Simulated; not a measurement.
**Question.** Pt (fcc (Cu type), Fm-3m) is relaxed with plane-wave PAW r²SCAN. What lattice parameters of the conventional cell result?

**Answer.** a = 3.940 Å.

Measured, for comparison: a (Å) 3.913 [static lattice; 0 K; as given in Daniel Mejia-Rodriguez, S. B. Trickey, Physical review. B. (2018), arXiv:1807.09216] against 3.940. The calculation is for a static lattice.

The cell was relaxed with r²SCAN under the symmetry of its start. The run is not spin-polarised. Spin–orbit coupling is left out wherever it is not named.

Potentials: the earlier of the program's two PAW sets. The files were generated under PBE; for other functionals the program regenerates the frozen cores, and for LDA and PBEsol the local potential too.
